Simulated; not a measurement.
In plane-wave PAW PBEsol, Mo in the bcc (W type) structure (Im-3m) relaxes to a = 3.129 Å.

Electronic character: metallic (no gap).

An equation-of-state fit gives a bulk modulus of 281 GPa. The relaxed-ion elastic constants in GPa are C11 = 496, C12 = 173, C44 = 107. The elastic constants imply a Debye temperature near 467 K.

Measured, for comparison: a (Å) 3.141 [static lattice; 0 K; as given in Daniel Mejia-Rodriguez, S. B. Trickey, Physical review. B. (2018), arXiv:1807.09216] against 3.129; B₀ (GPa) 265 [static lattice; 0 K; as given in Vázquez-Parga, Fernández-Martínez, Viñes, J. Chem. Theory Comput. (2023), doi:10.1021/acs.jctc.3c00612] against 281; C11 (GPa) 478 [0 K or low temperature; 0 K; as given in X. Gong, A. Dal Corso, The Journal of Chemical Physics (2024), arXiv:2406.16634] against 496. The calculation is for a static lattice.

The cell was relaxed with PBEsol under the symmetry of its start. No spin polarisation was allowed. As this level gives no gap, shear constants depend on the k-mesh and smearing (Fermi–Dirac, 0.1 eV here). Spin–orbit coupling is left out wherever it is not named.

Potentials: the later of the program's two PAW sets.
